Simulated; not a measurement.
## Property card for BaF2

BaF2:
```xyz
3
Lattice="0.0000 3.1035 3.1035 3.1035 0.0000 3.1035 3.1035 3.1035 0.0000" Properties=species:S:1:pos:R:3 pbc="T T T"
Ba     0.0000     0.0000     0.0000
F      1.5517     1.5517     1.5517
F      4.6552     4.6552     4.6552
```

Space group Fm-3m (No. 225), fluorite; conventional cell a = b = c = 6.2069 Å, α = β = γ = 90.00°.

Method: the unnamed program at the HSE06 level (PAW). Geometry: relaxed at this level of theory. Other levels are named where they apply.

**Cell and energy**

Volume per atom: 19.93 Å³
Density: 4.87 g/cm³

**Electronic structure**

Band gap: 8.74 eV (indirect)
Valence-band maximum: on the K–Γ line, 39 % of the way from K
Conduction-band minimum: at Γ
Smallest direct gap on the standard path: 8.84 eV
Gap with spin–orbit coupling: 8.72 eV (at the special points and the edges found without it)

**Mechanics**

* **Bulk modulus (Birch–Murnaghan fit)**: 57.5 GPa
* **Pressure derivative B′**: 4.8

**Charges**

Bader charges: Ba +1.74, F -0.87 e

Measured values beside these (the calculation is for a static lattice, so differences also hold thermal and zero-point effects unless the basis says static lattice):

| quantity | measured | HSE06 | basis and source |
|---|---|---|---|
| gap (eV) | 10.50 | 8.74 (8.72 with spin–orbit coupling) | temperature not stated; as given in Andrés Aguado, Andrés Ayuela, José M. López et al., Journal of the Physical Society of Japan (1999), arXiv:cond-mat/9901145 |
| B₀ (GPa) | 57.0 | 57.5 | temperature not stated; as given in On the Morphology of Group II Metal Fluoride Nanocrystals at Finite Temperature and Partial Pressure of HF, PMC6154342 |

Symmetry was held in the HSE06 relaxation. The hybrid was solved on a coarse mesh, the path and, where they were found, the r²SCAN edge points; its band edges are the extreme levels among these. Scalar-relativistic: spin–orbit coupling is off unless named, which matters more the heavier the elements.

Potentials: the later of the program's two PAW sets.
